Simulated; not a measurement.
With the unnamed program at the LDA level (PAW), C in the diamond structure (Fd-3m) relaxes to a = 3.532 Å. C has 4 nearest neighbours from 1.53 Å (tetrahedral).

The Kohn–Sham gap is 4.17 eV (indirect). The valence maximum lies at Γ and the conduction minimum on the Γ–X line, 73 % of the way from Γ (6 equivalent valleys).

Measured, for comparison: gap (eV) 5.48 [0 K or low temperature; as given in arXiv:1206.3780] against 4.17; a (Å) 3.553 [static lattice; 0 K; as given in Daniel Mejia-Rodriguez, S. B. Trickey, Physical review. B. (2018), arXiv:1807.09216] against 3.532. The calculation is for a static lattice.

The LDA relaxation kept the symmetry of its start.

Potentials: the later of the program's two PAW sets.
